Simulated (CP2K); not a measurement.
# C3H6O (oxetane) at B3LYP/6-31G(d) (spherical functions)

Aim: the vertical ionisation energy of C3H6O (oxetane) at B3LYP/6-31G* (spherical functions), from 2 runs. 

Program for the calculation: CP2K 2026.2.

2 further runs of the same task are left out: 1 that didn't finish, 1 set aside as unsound or not needed.

**Measured values to compare with.**

From NIST CCCBDB, for the gas: dipole moment 1.94 D.

The results are compared with them further down.

## Step 1: The molecule

The species is C3H6O (10 atoms), meant as a singlet with charge 0. SMILES: `C1COC1`. The coordinates come from a PBE0-D4/def2-TZVP relaxation.

Bond lengths: C1–C2 1.532 Å, C2–O3 1.434 Å, C1–C4 1.532 Å, O3–C4 1.434 Å, C1–H5 1.089 Å, C1–H6 1.089 Å, C2–H7 1.095 Å, C2–H8 1.095 Å, C4–H9 1.095 Å, C4–H10 1.095 Å. Some angles: C1–C2–O3 91.9°, C2–C1–C4 84.4°, C2–O3–C4 91.7°, C1–C4–O3 91.9°, C1–C2–H7 115.7°, C1–C2–H8 115.8°, O3–C2–H7 111.7°, O3–C2–H8 111.8°, C2–C1–H5 115.3°, C2–C1–H6 115.5°.

## Step 2: A single-point energy at B3LYP/6-31G(d) (spherical functions)

The input, molecule.xyz:

```xyz
10

C     -0.599130     0.517750    -0.075190
C     -0.419380    -0.997090     0.061270
O      1.008280    -0.871970     0.109830
C      0.930030     0.555770     0.001820
H     -1.025190     0.851830    -1.020120
H     -1.121860     1.003500     0.747450
H     -0.819130    -1.441330     0.978800
H     -0.745780    -1.595590    -0.795340
H      1.348230     1.052830     0.883310
H      1.443940     0.924300    -0.891830
```

The input, run.inp:

```
&FORCE_EVAL
   METHOD QUICKSTEP
   &DFT
      BASIS_SET_FILE_NAME ./6_31gs.basis
      POTENTIAL_FILE_NAME POTENTIAL
      CHARGE 0
      MULTIPLICITY 1
      &QS
         METHOD GAPW
         EPS_DEFAULT 1.0E-10
      &END QS
      ! real-space grids
      &MGRID
         CUTOFF 280
         REL_CUTOFF 50
         NGRIDS 4
      &END MGRID
      ! isolated system
      &POISSON
         PERIODIC NONE
         POISSON_SOLVER MULTIPOLE
      &END POISSON
      &SCF
         SCF_GUESS ATOMIC
         EPS_SCF 1.0E-07
         MAX_SCF 150
         ADDED_MOS 5
         &DIAGONALIZATION
            ALGORITHM STANDARD
         &END DIAGONALIZATION
         &MIXING
            METHOD DIRECT_P_MIXING
            ALPHA 0.4
         &END MIXING
      &END SCF
      ! exchange and correlation
      &XC
         &XC_FUNCTIONAL
            &HYB_GGA_XC_B3LYP
            &END HYB_GGA_XC_B3LYP
         &END XC_FUNCTIONAL
         ! exact exchange
         &HF
            FRACTION 0.2
            &SCREENING
               EPS_SCHWARZ 1.0E-10
               SCREEN_ON_INITIAL_P F
            &END SCREENING
            &INTERACTION_POTENTIAL
               POTENTIAL_TYPE COULOMB
            &END INTERACTION_POTENTIAL
            &MEMORY
               MAX_MEMORY 1050
            &END MEMORY
         &END HF
      &END XC
      &PRINT
         &MOMENTS
            PERIODIC F
            REFERENCE COM
            MAX_MOMENT 1
         &END MOMENTS
         &MO ON
            ENERGIES T
            OCCUPATION_NUMBERS T
            NDIGITS 6
            &EACH
               QS_SCF 0
            &END EACH
            ADD_LAST NUMERIC
         &END MO
         &LOWDIN ON
         &END LOWDIN
         &HIRSHFELD OFF
         &END HIRSHFELD
      &END PRINT
   &END DFT
   &SUBSYS
      ! vacuum box
      &CELL
         ABC [angstrom] 9.6 9.6 9
         PERIODIC NONE
      &END CELL
      &TOPOLOGY
         COORD_FILE_NAME molecule.xyz
         COORD_FILE_FORMAT XYZ
         &CENTER_COORDINATES
         &END CENTER_COORDINATES
      &END TOPOLOGY
      &KIND C
         BASIS_SET 6-31Gs
         POTENTIAL ALL
         LEBEDEV_GRID 194
         RADIAL_GRID 100
      &END KIND
      &KIND O
         BASIS_SET 6-31Gs
         POTENTIAL ALL
         LEBEDEV_GRID 194
         RADIAL_GRID 100
      &END KIND
      &KIND H
         BASIS_SET 6-31Gs
         POTENTIAL ALL
         LEBEDEV_GRID 194
         RADIAL_GRID 100
      &END KIND
   &END SUBSYS
&END FORCE_EVAL
&GLOBAL
   PROJECT run
   RUN_TYPE ENERGY
   PRINT_LEVEL MEDIUM
&END GLOBAL
```

The run is started by

```bash
$ OMP_NUM_THREADS=1 cp2k.psmp run.inp > run.out
```

The program printed:

```text
CP2K| version string:                                       CP2K version 2026.2
[...]
 GLOBAL| Method name                                                        CP2K
[...]
 GLOBAL| Run type                                                         ENERGY
[...]
 DFT| Spin restricted Kohn-Sham (RKS) calculation                            RKS
 DFT| Multiplicity                                                             1
[...]
 DFT| Charge                                                                   0
[...]
 FUNCTIONAL| HYB_GGA_XC_B3LYP:
[...]
 QS| Method:                                                                GAPW
[...]
 QS| Density cutoff [a.u.]:                                                140.0
[...]
 QS| Relative density cutoff [a.u.]:                                        25.0
[...]
                             - Atoms:                                         10
[...]
                             - Spherical basis functions:                     68
[...]
 Number of electrons:                                                         32
[...]
     1 P_Mix/Diag. 0.40E+00    2.4     0.48600746      -193.9040572043 -1.94E+02
[...]
    13 DIIS/Diag.  0.35E-06    1.0     0.00000008      -193.1004348979 -4.45E-11
  *** SCF run converged in    13 steps ***
[...]
  Overlap energy of the core charge distribution:               0.00000501260689
  Self energy of the core charge distribution:               -168.71120383823850
  Core Hamiltonian energy:                                    -25.09701104257629
  Hartree energy:                                              59.52478129381019
  Exchange-correlation energy:                                 -9.36909091683912
  Hartree-Fock Exchange energy:                                -5.19128495519024
[...]
                     Mulliken Population Analysis
 #  Atom  Element  Kind  Atomic population                           Net charge
       1     C        1          6.358248                             -0.358248
       2     C        1          5.992178                              0.007822
       3     O        2          8.493547                             -0.493547
       4     C        1          5.992170                              0.007830
       5     H        3          0.847983                              0.152017
       6     H        3          0.848146                              0.151854
       7     H        3          0.867168                              0.132832
       8     H        3          0.866643                              0.133357
       9     H        3          0.867192                              0.132808
      10     H        3          0.866726                              0.133274
 # Total charge                             32.000000                 -0.000000
[...]
  Dipole moment [Debye]
    X= -0.1464682E+01 Y=  0.1265418E+01 Z= -0.1606148E+00  Total=      1.9422600
 ENERGY| Total FORCE_EVAL ( QS ) energy [hartree]           -193.100434897885094
[...]
```

Wall time 15 s (1 thread of Arm Neoverse V2, shared host); peak memory 0.51 GiB.

## Step 3: The doublet cation, same level

The input, gas.inp:

```
&GLOBAL
  PROJECT gas
  RUN_TYPE ENERGY
  PRINT_LEVEL MEDIUM
&END GLOBAL

&FORCE_EVAL
  METHOD Quickstep
  &DFT
    BASIS_SET_FILE_NAME ./6_31gs.basis
    POTENTIAL_FILE_NAME POTENTIAL
    CHARGE 1
    MULTIPLICITY 2
    UKS T
    &QS
      METHOD GAPW
      EPS_DEFAULT 1.0E-10
    &END QS
    &MGRID
      CUTOFF 280
      REL_CUTOFF 50
      NGRIDS 4
    &END MGRID
    &POISSON
      PERIODIC NONE
      POISSON_SOLVER MULTIPOLE
    &END POISSON
    &SCF
      SCF_GUESS ATOMIC
      EPS_SCF 1.0E-07
      MAX_SCF 150
      ADDED_MOS 5
      &DIAGONALIZATION
        ALGORITHM STANDARD
      &END DIAGONALIZATION
      &MIXING
        METHOD DIRECT_P_MIXING
        ALPHA 0.4
      &END MIXING
    &END SCF
    &XC
      &XC_FUNCTIONAL
        &HYB_GGA_XC_B3LYP
        &END HYB_GGA_XC_B3LYP
      &END XC_FUNCTIONAL
      &HF
        FRACTION 0.2
        &SCREENING
          EPS_SCHWARZ 1.0E-10
          SCREEN_ON_INITIAL_P F
        &END SCREENING
        &INTERACTION_POTENTIAL
          POTENTIAL_TYPE COULOMB
        &END INTERACTION_POTENTIAL
        &MEMORY
          MAX_MEMORY 1050
        &END MEMORY
      &END HF
    &END XC
    &PRINT
      &MOMENTS
        PERIODIC F
        REFERENCE COM
        MAX_MOMENT 1
      &END MOMENTS
      &MO ON
        ENERGIES T
        OCCUPATION_NUMBERS T
        NDIGITS 6
        &EACH
          QS_SCF 0
        &END EACH
        ADD_LAST NUMERIC
      &END MO
      &LOWDIN ON
      &END LOWDIN
      &HIRSHFELD OFF
      &END HIRSHFELD
      &MO_MOLDEN ON
        NDIGITS 8
      &END MO_MOLDEN
    &END PRINT
  &END DFT
  &SUBSYS
    &CELL
      ABC [angstrom] 9.6 9.6 9
      PERIODIC NONE
    &END CELL
    &COORD
      C      4.039830     5.589130     4.445470
      C      4.219580     4.074290     4.581930
      O      5.647240     4.199410     4.630490
      C      5.568990     5.627150     4.522480
      H      3.613770     5.923210     3.500540
      H      3.517100     6.074880     5.268110
      H      3.819830     3.630050     5.499460
      H      3.893180     3.475790     3.725320
      H      5.987190     6.124210     5.403970
      H      6.082900     5.995680     3.628830
    &END COORD
    &KIND C
      BASIS_SET 6-31Gs
      POTENTIAL ALL
      LEBEDEV_GRID 194
      RADIAL_GRID 100
    &END KIND
    &KIND O
      BASIS_SET 6-31Gs
      POTENTIAL ALL
      LEBEDEV_GRID 194
      RADIAL_GRID 100
    &END KIND
    &KIND H
      BASIS_SET 6-31Gs
      POTENTIAL ALL
      LEBEDEV_GRID 194
      RADIAL_GRID 100
    &END KIND
  &END SUBSYS
&END FORCE_EVAL
```

The run is started by

```bash
$ OMP_NUM_THREADS=1 cp2k.psmp -i gas.inp > gas.out 2>&1
```

The program printed, cut to the lines that bear on the results:

```text
CP2K| version string:                                       CP2K version 2026.2
[...]
 GLOBAL| Method name                                                        CP2K
[...]
 GLOBAL| Run type                                                         ENERGY
[...]
 DFT| Spin unrestricted (spin-polarized) Kohn-Sham calculation               UKS
 DFT| Multiplicity                                                             2
[...]
 DFT| Charge                                                                   1
[...]
 FUNCTIONAL| HYB_GGA_XC_B3LYP:
[...]
 QS| Method:                                                                GAPW
[...]
 QS| Density cutoff [a.u.]:                                                140.0
[...]
 QS| Relative density cutoff [a.u.]:                                        25.0
[...]
                             - Atoms:                                         10
[...]
                             - Spherical basis functions:                     68
[...]
 Number of electrons:                                                         16
[...]
     1 P_Mix/Diag. 0.40E+00    3.1     0.24660999      -190.0415158302 -1.90E+02
[...]
    25 DIIS/Diag.  0.92E-07    1.7     0.00000003      -192.7560561044  1.51E-12
  *** SCF run converged in    25 steps ***
[...]
  Overlap energy of the core charge distribution:               0.00000501260689
  Self energy of the core charge distribution:               -168.71120383823850
  Core Hamiltonian energy:                                    -25.57634473766123
  Hartree energy:                                              59.94357538988776
  Exchange-correlation energy:                                 -9.05578286863681
  Hartree-Fock Exchange energy:                                -5.11529311248821
[...]
  Ideal and single determinant S**2 :                    0.750000       0.753983
[...]
                     Mulliken Population Analysis
 #  Atom  Element  Kind  Atomic population (alpha,beta) Net charge  Spin moment
       1     C        1         3.194075     3.183652    -0.377726     0.010423
       2     C        1         3.038712     3.049323    -0.088035    -0.010611
[...]
  Dipole moment [Debye]
    X= -0.9305895E+00 Y=  0.8049682E+00 Z= -0.7828066E-01  Total=      1.2329228
 ENERGY| Total FORCE_EVAL ( QS ) energy [hartree]           -192.756056104440148
[...]
```

Wall time 45 s (1 thread of Arm Neoverse V2, shared host); peak memory 0.63 GiB.

## Step 4: Results

Level: B3LYP/6-31G* (spherical functions).

| quantity | value |
| --- | --- |
| singlet C3H6O: total energy | -193.10043 Eh |
| singlet C3H6O: dipole moment | 1.94 D |
| singlet C3H6O: HOMO energy | -6.55 eV |
| singlet C3H6O: LUMO energy | 2.47 eV |
| singlet C3H6O: HOMO–LUMO gap | 9.02 eV |
| doublet cation: total energy | -192.75606 Eh |
| doublet cation: HOMO energy (highest over α and β) | -15.43 eV |
| doublet cation: LUMO energy (lowest over α and β) | -12.17 eV |
| doublet cation: ⟨S²⟩ | 0.754 |
| vertical ionisation energy (to the doublet cation) | 9.371 eV |

Removing an electron at fixed nuclei costs 9.37 eV (904 kJ/mol). The negative HOMO energy of the first species, 6.55 eV, lies 2.82 eV below that difference. At B3LYP/6-31G*: Experiment gives 1.94 D for the dipole moment (NIST CCCBDB), so the computed value is within 0.01 D.
